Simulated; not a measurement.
**BH₂ (doublet): PBE, r2SCAN, PBE0, B3LYP, wB97M-V over vertical spin and charge gaps and displaced geometries, cc-pVTZ**

How well do these functionals follow the top wave-function level for BH₂ (doublet) over vertical spin and charge gaps and displaced geometries?

Program: an electronic-structure code, Gaussian basis. Level of theory: cc-pVTZ, all electrons in the functionals. These are calculated values, not measurements.

To be run: PBE, r2SCAN, PBE0, B3LYP, wB97M-V, at charge 0, doublet; charge 0, quartet; charge 1, singlet; charge 1, triplet; displaced geometry v1; displaced geometry v2.

24 further runs of the same task are left out: 5 for a known fault of the program, 8 that didn't finish, 11 set aside as unsound or not needed.

### Step 1. What is computed

The geometry is a PBE0/def2-TZVP stationary point (not a proven minimum).

3 atoms, charge 0, spin multiplicity 2.

Atoms are counted from 1 here; the program's logs count them from 0.

Bond lengths: B1–H2 1.191 Å, B1–H3 1.191 Å. Angles: H2–B1–H3 129.4°.

No dispersion term is added; wB97M-V holds VV10 nonlocal correlation. B3LYP takes the VWN-RPA correlation.

The geometry shown and the zero of energy belong to the point charge 0, doublet. The yardstick, UCCSDT(Q), and other wave-function levels (R restricted, U unrestricted, valence and pair active spaces) come from earlier runs.

### Step 2. PBE, charge 0, doublet

Input file in.yaml:

```yaml
crystal:
  periodic: [false, false, false]
  atoms:
    - {symbol: B, position_ang: [0.000000, -0.080006, 0.000000]}
    - {symbol: H, position_ang: [0.000000, 0.429067, -1.077008]}
    - {symbol: H, position_ang: [0.000000, 0.429067, 1.077008]}
basis:
  gaussian: {orbitals: cc-pVTZ}
magnetization: {spin_polarized: true, initial_magnetization: 1}
hamiltonian: {xc: {name: PBE}}
output: {orbitals: {seedname: orbitals}}
```

Command:

```bash
$ dft run in.yaml --threads 1 --pin off --events-out ev --progress --plain --max-ram 2393MiB
```

Log, cut to the lines that bear on the results:

```text
Functional definition: PBE
  name "PBE"
  cite "Perdew, Burke & Ernzerhof, Phys. Rev. Lett. 77, 3865 (1996) doi:10.1103/PhysRevLett.77.3865"
  parent pbe
[...]
332 factors; their error is unknown
[...]
mean field -704.30522111 eV, -25.8827394805 hartree, gradient 2.0e-6 eV, S^2 0.751744; 3 other end points of the search recorded, 0 dependent functions left out
reference -704.30525210 eV, -25.8827406196 hartree; 4, 3 occupied and 54, 55 virtual orbitals, 332 factors
Total energy: -704.30525210 eV, -25.8827406196 hartree
```

It took 0.9 s on 1 thread of Arm Neoverse V2, shared host.

From the report: ⟨S²⟩ of the determinant 0.752 (pure doublet: 0.75).

### Step 3. PBE, charge 0, quartet

in.yaml: that of step 2 with these lines changed.

```diff
@@ -8,3 +8,3 @@
   gaussian: {orbitals: cc-pVTZ}
-magnetization: {spin_polarized: true, initial_magnetization: 1}
+magnetization: {spin_polarized: true, initial_magnetization: 3}
 hamiltonian: {xc: {name: PBE}}
```

Launched as before.

Log, cut to the lines that bear on the results:

```text
Functional definition: PBE
  name "PBE"
  cite "Perdew, Burke & Ernzerhof, Phys. Rev. Lett. 77, 3865 (1996) doi:10.1103/PhysRevLett.77.3865"
  parent pbe
[...]
332 factors; their error is unknown
[...]
mean field -699.26490025 eV, -25.6975111053 hartree, gradient 2.5e-6 eV, S^2 3.751166; 0 other end points of the search recorded, 0 dependent functions left out
reference -699.26493484 eV, -25.6975123765 hartree; 5, 2 occupied and 53, 56 virtual orbitals, 332 factors
Total energy: -699.26493484 eV, -25.6975123765 hartree
```

Wall time 0.45 s (1 thread of Arm Neoverse V2, shared host).

From the report: ⟨S²⟩ of the determinant 3.751 (pure quartet: 3.75).

From charge 0, doublet: +486.3 kJ/mol.

### Step 4. PBE, charge 1, singlet

in.yaml: that of step 3 with these lines changed.

```diff
@@ -8,3 +8,3 @@
   gaussian: {orbitals: cc-pVTZ}
-magnetization: {spin_polarized: true, initial_magnetization: 3}
+total_charge: 1
 hamiltonian: {xc: {name: PBE}}
```

Same command.

Log, cut to the lines that bear on the results:

```text
Functional definition: PBE
  name "PBE"
  cite "Perdew, Burke & Ernzerhof, Phys. Rev. Lett. 77, 3865 (1996) doi:10.1103/PhysRevLett.77.3865"
  parent pbe
[...]
332 factors; their error is unknown
[...]
mean field -695.08818402 eV, -25.5440196150 hartree, gradient 1.8e-5 eV, S^2 0.000000; 0 other end points of the search recorded, 0 dependent functions left out
reference -695.08821083 eV, -25.5440206002 hartree; 3, 3 occupied and 55, 55 virtual orbitals, 332 factors
Total energy: -695.08821083 eV, -25.5440206002 hartree
```

Run time: 0.27 s. Hardware: 1 thread of Arm Neoverse V2, shared host.

From charge 0, doublet: +889.3 kJ/mol.

### Step 5. PBE, charge 1, triplet

in.yaml: that of step 4 with these lines changed.

```diff
@@ -9,2 +9,3 @@
 total_charge: 1
+magnetization: {spin_polarized: true, initial_magnetization: 2}
 hamiltonian: {xc: {name: PBE}}
```

Same command.

Log, cut to the lines that bear on the results:

```text
Functional definition: PBE
  name "PBE"
  cite "Perdew, Burke & Ernzerhof, Phys. Rev. Lett. 77, 3865 (1996) doi:10.1103/PhysRevLett.77.3865"
  parent pbe
[...]
332 factors; their error is unknown
[...]
mean field -690.86397589 eV, -25.3887828294 hartree, gradient 6.4e-6 eV, S^2 2.002859; 4 other end points of the search recorded, 0 dependent functions left out
reference -690.86400886 eV, -25.3887840413 hartree; 4, 2 occupied and 54, 56 virtual orbitals, 332 factors
Total energy: -690.86400886 eV, -25.3887840413 hartree
```

Run time: 0.9 s. Hardware: 1 thread of Arm Neoverse V2, shared host.

From the report: ⟨S²⟩ of the determinant 2.003 (pure triplet: 2.00).

From charge 0, doublet: +1296.9 kJ/mol.

### Step 6. PBE, displaced geometry v1

Input file in.yaml:

```yaml
crystal:
  periodic: [false, false, false]
  atoms:
    - {symbol: B, position_ang: [-0.003638, -0.082130, 0.005101]}
    - {symbol: H, position_ang: [-0.004471, 0.410801, -1.083060]}
    - {symbol: H, position_ang: [0.043493, 0.470111, 1.028343]}
basis:
  gaussian: {orbitals: cc-pVTZ}
magnetization: {spin_polarized: true, initial_magnetization: 1}
hamiltonian: {xc: {name: PBE}}
output: {orbitals: {seedname: orbitals}}
```

Launched as before.

Log, cut to the lines that bear on the results:

```text
Functional definition: PBE
  name "PBE"
  cite "Perdew, Burke & Ernzerhof, Phys. Rev. Lett. 77, 3865 (1996) doi:10.1103/PhysRevLett.77.3865"
  parent pbe
[...]
332 factors; their error is unknown
[...]
mean field -704.28978227 eV, -25.8821721136 hartree, gradient 2.8e-5 eV, S^2 0.751687; 3 other end points of the search recorded, 0 dependent functions left out
reference -704.28981319 eV, -25.8821732501 hartree; 4, 3 occupied and 54, 55 virtual orbitals, 332 factors
Total energy: -704.28981319 eV, -25.8821732501 hartree
```

Run time: 0.87 s. Hardware: 1 thread of Arm Neoverse V2, shared host.

From the report: ⟨S²⟩ of the determinant 0.752 (pure doublet: 0.75).

From charge 0, doublet: +1.5 kJ/mol.

### Step 7. PBE, displaced geometry v2

Input file in.yaml:

```yaml
crystal:
  periodic: [false, false, false]
  atoms:
    - {symbol: B, position_ang: [0.019891, -0.078774, -0.001179]}
    - {symbol: H, position_ang: [-0.144983, 0.438672, -1.066594]}
    - {symbol: H, position_ang: [-0.068363, 0.406249, 1.079242]}
basis:
  gaussian: {orbitals: cc-pVTZ}
magnetization: {spin_polarized: true, initial_magnetization: 1}
hamiltonian: {xc: {name: PBE}}
output: {orbitals: {seedname: orbitals}}
```

Same command.

Log, cut to the lines that bear on the results:

```text
Functional definition: PBE
  name "PBE"
  cite "Perdew, Burke & Ernzerhof, Phys. Rev. Lett. 77, 3865 (1996) doi:10.1103/PhysRevLett.77.3865"
  parent pbe
[...]
332 factors; their error is unknown
[...]
mean field -704.30452841 eV, -25.8827140242 hartree, gradient 2.8e-5 eV, S^2 0.751723; 3 other end points of the search recorded, 0 dependent functions left out
reference -704.30455940 eV, -25.8827151633 hartree; 4, 3 occupied and 54, 55 virtual orbitals, 332 factors
Total energy: -704.30455940 eV, -25.8827151633 hartree
```

It took 0.9 s on 1 thread of Arm Neoverse V2, shared host.

From the report: ⟨S²⟩ of the determinant 0.752 (pure doublet: 0.75).

From charge 0, doublet: +0.1 kJ/mol.

### Step 8. r2SCAN, charge 0, doublet

Input file in.yaml:

```yaml
crystal:
  periodic: [false, false, false]
  atoms:
    - {symbol: B, position_ang: [0.000000, -0.080006, 0.000000]}
    - {symbol: H, position_ang: [0.000000, 0.429067, -1.077008]}
    - {symbol: H, position_ang: [0.000000, 0.429067, 1.077008]}
basis:
  gaussian: {orbitals: cc-pVTZ}
magnetization: {spin_polarized: true, initial_magnetization: 1}
hamiltonian: {xc: {name: r2SCAN}}
output: {forces: true}
```

Same command.

Log:

```text
Functional definition: r2SCAN
  name "r2SCAN"
  cite "Furness, Kaplan, Ning, Perdew & Sun, J. Phys. Chem. Lett. 11, 8208 (2020) doi:10.1021/acs.jpclett.0c02405"
  cite "Furness, Kaplan, Ning, Perdew & Sun, J. Phys. Chem. Lett. 11, 9248 (2020) doi:10.1021/acs.jpclett.0c03077"
  parent r2scan
  parameter k0 = 0.174
  parameter k1 = 0.065
  parameter a1 = 4.9479
  exchange = r2scan_x(k0 = k0, k1 = k1, a1 = a1)
  correlation = r2scan_c
332 factors; their error is unknown
mean field evaluation 1: about -704.6536 eV, gradient 9.1e0 eV
mean field evaluation 2: about -705.1035 eV, gradient 4.4e0 eV
mean field evaluation 4: about -705.2374 eV, gradient 1.3e-1 eV
mean field evaluation 8: about -705.2269 eV, gradient 2.4e-2 eV
mean field evaluation 16: about -705.2269 eV, gradient 3.2e-5 eV
mean field -705.22688146 eV, -25.9166098735 hartree, gradient 3.2e-5 eV, S^2 0.753249; 1 other end points of the search recorded, 0 dependent functions left out
the calculation of the forces begins
reference -705.22689254 eV, -25.9166102807 hartree; 4, 3 occupied and 54, 55 virtual orbitals, 332 factors
Total energy: -705.22689254 eV, -25.9166102807 hartree
Atom 0 at     0.000000    -0.080006     0.000000 Å, force     0.000000     0.030322    -0.000000 eV/Å
Atom 1 at     0.000000     0.429067    -1.077008 Å, force    -0.000000    -0.015161     0.047703 eV/Å
Atom 2 at     0.000000     0.429067     1.077008 Å, force    -0.000000    -0.015161    -0.047703 eV/Å
Dipole moment:     0.000000     0.090531    -0.000000 e Å
```

Run time: 1.2 s. Hardware: 1 thread of Arm Neoverse V2, shared host.

From the report: ⟨S²⟩ of the determinant 0.753 (pure doublet: 0.75).

### Step 9. r2SCAN, charge 0, quartet

in.yaml: that of step 8 with these lines changed.

```diff
@@ -8,3 +8,3 @@
   gaussian: {orbitals: cc-pVTZ}
-magnetization: {spin_polarized: true, initial_magnetization: 1}
+magnetization: {spin_polarized: true, initial_magnetization: 3}
 hamiltonian: {xc: {name: r2SCAN}}
```

Same command.

Log:

```text
Functional definition: r2SCAN
  name "r2SCAN"
  cite "Furness, Kaplan, Ning, Perdew & Sun, J. Phys. Chem. Lett. 11, 8208 (2020) doi:10.1021/acs.jpclett.0c02405"
  cite "Furness, Kaplan, Ning, Perdew & Sun, J. Phys. Chem. Lett. 11, 9248 (2020) doi:10.1021/acs.jpclett.0c03077"
  parent r2scan
  parameter k0 = 0.174
  parameter k1 = 0.065
  parameter a1 = 4.9479
  exchange = r2scan_x(k0 = k0, k1 = k1, a1 = a1)
  correlation = r2scan_c
332 factors; their error is unknown
mean field evaluation 1: about -699.4400 eV, gradient 9.9e0 eV
mean field evaluation 2: about -699.8758 eV, gradient 6.6e0 eV
mean field evaluation 4: about -700.1896 eV, gradient 1.0e-1 eV
mean field evaluation 8: about -700.1833 eV, gradient 1.5e-2 eV
mean field -700.18327949 eV, -25.7312609199 hartree, gradient 5.6e-5 eV, S^2 3.752654; 0 other end points of the search recorded, 0 dependent functions left out
the calculation of the forces begins
reference -700.18329157 eV, -25.7312613640 hartree; 5, 2 occupied and 53, 56 virtual orbitals, 332 factors
Total energy: -700.18329157 eV, -25.7312613640 hartree
Atom 0 at     0.000000    -0.080006     0.000000 Å, force    -0.000000    -4.404896    -0.000000 eV/Å
Atom 1 at     0.000000     0.429067    -1.077008 Å, force     0.000000     2.202448    -1.086079 eV/Å
Atom 2 at     0.000000     0.429067     1.077008 Å, force    -0.000000     2.202448     1.086079 eV/Å
Dipole moment:    -0.000000     0.253254    -0.000000 e Å
```

Wall time 1 s (1 thread of Arm Neoverse V2, shared host).

From the report: ⟨S²⟩ of the determinant 3.753 (pure quartet: 3.75).

From charge 0, doublet: +486.6 kJ/mol.

### Step 10. r2SCAN, charge 1, singlet

in.yaml: that of step 9 with these lines changed.

```diff
@@ -8,4 +8,3 @@
   gaussian: {orbitals: cc-pVTZ}
-magnetization: {spin_polarized: true, initial_magnetization: 3}
+total_charge: 1
 hamiltonian: {xc: {name: r2SCAN}}
-output: {forces: true}
```

The command is unchanged.

Log, cut to the lines that bear on the results:

```text
Functional definition: r2SCAN
  name "r2SCAN"
  cite "Furness, Kaplan, Ning, Perdew & Sun, J. Phys. Chem. Lett. 11, 8208 (2020) doi:10.1021/acs.jpclett.0c02405"
  cite "Furness, Kaplan, Ning, Perdew & Sun, J. Phys. Chem. Lett. 11, 9248 (2020) doi:10.1021/acs.jpclett.0c03077"
  parent r2scan
[...]
332 factors; their error is unknown
[...]
mean field -695.89593892 eV, -25.5737040601 hartree, gradient 3.3e-5 eV, S^2 0.000000; 0 other end points of the search recorded, 0 dependent functions left out
reference -695.89594739 eV, -25.5737043714 hartree; 3, 3 occupied and 55, 55 virtual orbitals, 332 factors
Total energy: -695.89594739 eV, -25.5737043714 hartree
```

It took 0.63 s on 1 thread of Arm Neoverse V2, shared host.

From charge 0, doublet: +900.3 kJ/mol.

### Step 11. r2SCAN, charge 1, triplet

in.yaml: that of step 10 with these lines changed.

```diff
@@ -9,2 +9,4 @@
 total_charge: 1
+magnetization: {spin_polarized: true, initial_magnetization: 2}
 hamiltonian: {xc: {name: r2SCAN}}
+output: {forces: true}
```

Launched as before.

Log:

```text
Functional definition: r2SCAN
  name "r2SCAN"
  cite "Furness, Kaplan, Ning, Perdew & Sun, J. Phys. Chem. Lett. 11, 8208 (2020) doi:10.1021/acs.jpclett.0c02405"
  cite "Furness, Kaplan, Ning, Perdew & Sun, J. Phys. Chem. Lett. 11, 9248 (2020) doi:10.1021/acs.jpclett.0c03077"
  parent r2scan
  parameter k0 = 0.174
  parameter k1 = 0.065
  parameter a1 = 4.9479
  exchange = r2scan_x(k0 = k0, k1 = k1, a1 = a1)
  correlation = r2scan_c
332 factors; their error is unknown
mean field evaluation 1: about -691.3111 eV, gradient 8.7e0 eV
mean field evaluation 2: about -691.7299 eV, gradient 3.4e0 eV
mean field evaluation 4: about -691.8023 eV, gradient 8.7e-2 eV
mean field evaluation 8: about -691.7915 eV, gradient 4.0e-3 eV
mean field evaluation 16: about -691.0541 eV, gradient 5.4e0 eV
mean field -691.79148290 eV, -25.4228680836 hartree, gradient 2.2e-5 eV, S^2 2.006545; 1 other end points of the search recorded, 0 dependent functions left out
the calculation of the forces begins
reference -691.79149471 eV, -25.4228685175 hartree; 4, 2 occupied and 54, 56 virtual orbitals, 332 factors
Total energy: -691.79149471 eV, -25.4228685175 hartree
Atom 0 at     0.000000    -0.080006     0.000000 Å, force     0.000000    -4.826019    -0.000000 eV/Å
Atom 1 at     0.000000     0.429067    -1.077008 Å, force    -0.000000     2.413009    -1.746600 eV/Å
Atom 2 at     0.000000     0.429067     1.077008 Å, force    -0.000000     2.413009     1.746600 eV/Å
Dipole moment:    -0.000000     0.180823    -0.000000 e Å
```

It took 1.1 s on 1 thread of Arm Neoverse V2, shared host.

From the report: ⟨S²⟩ of the determinant 2.007 (pure triplet: 2.00).

From charge 0, doublet: +1296.3 kJ/mol.

### Step 12. r2SCAN, displaced geometry v1

Input file in.yaml:

```yaml
crystal:
  periodic: [false, false, false]
  atoms:
    - {symbol: B, position_ang: [-0.003638, -0.082130, 0.005101]}
    - {symbol: H, position_ang: [-0.004471, 0.410801, -1.083060]}
    - {symbol: H, position_ang: [0.043493, 0.470111, 1.028343]}
basis:
  gaussian: {orbitals: cc-pVTZ}
magnetization: {spin_polarized: true, initial_magnetization: 1}
hamiltonian: {xc: {name: r2SCAN}}
```

Same command.

Log, cut to the lines that bear on the results:

```text
Functional definition: r2SCAN
  name "r2SCAN"
  cite "Furness, Kaplan, Ning, Perdew & Sun, J. Phys. Chem. Lett. 11, 8208 (2020) doi:10.1021/acs.jpclett.0c02405"
  cite "Furness, Kaplan, Ning, Perdew & Sun, J. Phys. Chem. Lett. 11, 9248 (2020) doi:10.1021/acs.jpclett.0c03077"
  parent r2scan
[...]
332 factors; their error is unknown
[...]
mean field -705.21656261 eV, -25.9162306628 hartree, gradient 2.1e-5 eV, S^2 0.753121; 1 other end points of the search recorded, 0 dependent functions left out
reference -705.21657372 eV, -25.9162310713 hartree; 4, 3 occupied and 54, 55 virtual orbitals, 332 factors
Total energy: -705.21657372 eV, -25.9162310713 hartree
```

Run time: 1.1 s. Hardware: 1 thread of Arm Neoverse V2, shared host.

From the report: ⟨S²⟩ of the determinant 0.753 (pure doublet: 0.75).

From charge 0, doublet: +1.0 kJ/mol.

### Step 13. r2SCAN, displaced geometry v2

Input file in.yaml:

```yaml
crystal:
  periodic: [false, false, false]
  atoms:
    - {symbol: B, position_ang: [0.019891, -0.078774, -0.001179]}
    - {symbol: H, position_ang: [-0.144983, 0.438672, -1.066594]}
    - {symbol: H, position_ang: [-0.068363, 0.406249, 1.079242]}
basis:
  gaussian: {orbitals: cc-pVTZ}
magnetization: {spin_polarized: true, initial_magnetization: 1}
hamiltonian: {xc: {name: r2SCAN}}
output: {forces: true}
```

Same command.

Log:

```text
Functional definition: r2SCAN
  name "r2SCAN"
  cite "Furness, Kaplan, Ning, Perdew & Sun, J. Phys. Chem. Lett. 11, 8208 (2020) doi:10.1021/acs.jpclett.0c02405"
  cite "Furness, Kaplan, Ning, Perdew & Sun, J. Phys. Chem. Lett. 11, 9248 (2020) doi:10.1021/acs.jpclett.0c03077"
  parent r2scan
  parameter k0 = 0.174
  parameter k1 = 0.065
  parameter a1 = 4.9479
  exchange = r2scan_x(k0 = k0, k1 = k1, a1 = a1)
  correlation = r2scan_c
332 factors; their error is unknown
mean field evaluation 1: about -704.6528 eV, gradient 9.1e0 eV
mean field evaluation 2: about -705.1034 eV, gradient 4.4e0 eV
mean field evaluation 4: about -705.2368 eV, gradient 1.4e-1 eV
mean field evaluation 8: about -705.2263 eV, gradient 2.4e-2 eV
mean field evaluation 16: about -705.2263 eV, gradient 4.0e-5 eV
mean field -705.22631550 eV, -25.9165890752 hartree, gradient 2.4e-5 eV, S^2 0.753203; 1 other end points of the search recorded, 0 dependent functions left out
the calculation of the forces begins
reference -705.22632659 eV, -25.9165894828 hartree; 4, 3 occupied and 54, 55 virtual orbitals, 332 factors
Total energy: -705.22632659 eV, -25.9165894828 hartree
Atom 0 at     0.019891    -0.078774    -0.001179 Å, force    -0.025614     0.078916    -0.177201 eV/Å
Atom 1 at    -0.144983     0.438672    -1.066594 Å, force     0.024629    -0.081667     0.124467 eV/Å
Atom 2 at    -0.068363     0.406249     1.079242 Å, force     0.000985     0.002752     0.052734 eV/Å
Dipole moment:    -0.021828     0.086756     0.003766 e Å
```

Run time: 1.4 s. Hardware: 1 thread of Arm Neoverse V2, shared host.

From the report: ⟨S²⟩ of the determinant 0.753 (pure doublet: 0.75).

From charge 0, doublet: +0.1 kJ/mol.

### Step 14. PBE0, charge 0, doublet

Input file in.yaml:

```yaml
crystal:
  periodic: [false, false, false]
  atoms:
    - {symbol: B, position_ang: [0.000000, -0.080006, 0.000000]}
    - {symbol: H, position_ang: [0.000000, 0.429067, -1.077008]}
    - {symbol: H, position_ang: [0.000000, 0.429067, 1.077008]}
basis:
  gaussian: {orbitals: cc-pVTZ}
magnetization: {spin_polarized: true, initial_magnetization: 1}
hamiltonian: {xc: {name: PBE0}}
output: {forces: true, orbitals: {seedname: orbitals}}
```

The command is unchanged.

Log, cut to the lines that bear on the results:

```text
Functional definition: PBE0
  name "PBE0"
  cite "Adamo & Barone, J. Chem. Phys. 110, 6158 (1999) doi:10.1063/1.478522"
  cite "Perdew, Burke & Ernzerhof, Phys. Rev. Lett. 77, 3865 (1996) doi:10.1103/PhysRevLett.77.3865"
  parent pbe
[...]
332 factors; their error is unknown
[...]
mean field -704.62215913 eV, -25.8943867380 hartree, gradient 3.3e-5 eV, S^2 0.751952; 1 other end points of the search recorded, 0 dependent functions left out
[...]
reference -704.62218272 eV, -25.8943876047 hartree; 4, 3 occupied and 54, 55 virtual orbitals, 332 factors
Total energy: -704.62218272 eV, -25.8943876047 hartree
Atom 0 at     0.000000    -0.080006     0.000000 Å, force    -0.000000     0.010101    -0.000000 eV/Å
Atom 1 at     0.000000     0.429067    -1.077008 Å, force    -0.000000    -0.005050     0.014874 eV/Å
Atom 2 at     0.000000     0.429067     1.077008 Å, force     0.000000    -0.005050    -0.014874 eV/Å
Dipole moment:     0.000000     0.100218    -0.000000 e Å
```

It took 0.6 s on 1 thread of Arm Neoverse V2, shared host.

From the report: ⟨S²⟩ of the determinant 0.752 (pure doublet: 0.75).

### Step 15. PBE0, charge 0, quartet

in.yaml: that of step 14 with these lines changed.

```diff
@@ -8,3 +8,3 @@
   gaussian: {orbitals: cc-pVTZ}
-magnetization: {spin_polarized: true, initial_magnetization: 1}
+magnetization: {spin_polarized: true, initial_magnetization: 3}
 hamiltonian: {xc: {name: PBE0}}
```

The command is unchanged.

Log, cut to the lines that bear on the results:

```text
Functional definition: PBE0
  name "PBE0"
  cite "Adamo & Barone, J. Chem. Phys. 110, 6158 (1999) doi:10.1063/1.478522"
  cite "Perdew, Burke & Ernzerhof, Phys. Rev. Lett. 77, 3865 (1996) doi:10.1103/PhysRevLett.77.3865"
  parent pbe
[...]
332 factors; their error is unknown
[...]
mean field -699.42217132 eV, -25.7032907108 hartree, gradient 3.0e-5 eV, S^2 3.752060; 0 other end points of the search recorded, 0 dependent functions left out
[...]
reference -699.42219714 eV, -25.7032916594 hartree; 5, 2 occupied and 53, 56 virtual orbitals, 332 factors
Total energy: -699.42219714 eV, -25.7032916594 hartree
Atom 0 at     0.000000    -0.080006     0.000000 Å, force     0.000000    -4.324811     0.000000 eV/Å
Atom 1 at     0.000000     0.429067    -1.077008 Å, force    -0.000000     2.162405    -1.078727 eV/Å
Atom 2 at     0.000000     0.429067     1.077008 Å, force     0.000000     2.162405     1.078727 eV/Å
Dipole moment:    -0.000000     0.262115    -0.000000 e Å
```

Run time: 0.51 s. Hardware: 1 thread of Arm Neoverse V2, shared host.

From the report: ⟨S²⟩ of the determinant 3.752 (pure quartet: 3.75).

From charge 0, doublet: +501.7 kJ/mol.

(Part 1 of 3 ends here.)
